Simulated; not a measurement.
HfN (rock salt, Fm-3m), PBEsol in a plane-wave PAW code, all energies at zero smearing, with the estimated change up to a 700 eV cutoff added, with one set of potentials and settings (totals compare only within such a set). Cell of 2 atoms (1 Hf, 1 N): -15981.028 eV.

| element | reference phase | E (eV/atom) |
|---|---|---|
| Hf | P6_3/mmc, 2 atoms in the cell | -15598.8041 |
| N | Pa-3, 8 atoms in the cell | -378.4910 |

Formation energy per atom, worked out: (-15981.028 − 1×(-15598.8041) − 1×(-378.4910))/2 = -1.866 eV/atom (-180 kJ per mol of atoms), at 0 K, without zero-point energy or fitted corrections.

Measured, for comparison: ΔH_f (eV/atom) -1.94 [room temperature; 298 K; as given in Rico Friedrich, Stefano Curtarolo, The Journal of Chemical Physics (2024), arXiv:2310.18187] against -1.87. The calculation is for a static lattice.

The PBEsol relaxation kept the symmetry of its start. No spin polarisation was allowed. The references are the lowest solids computed at this level, not always the standard phases (solids in place of the gases). Spin–orbit coupling is left out wherever it is not named.

Potentials: the earlier of the program's two PAW sets. The files were generated under PBE; for other functionals the program regenerates the frozen cores, and for LDA and PBEsol the local potential too.
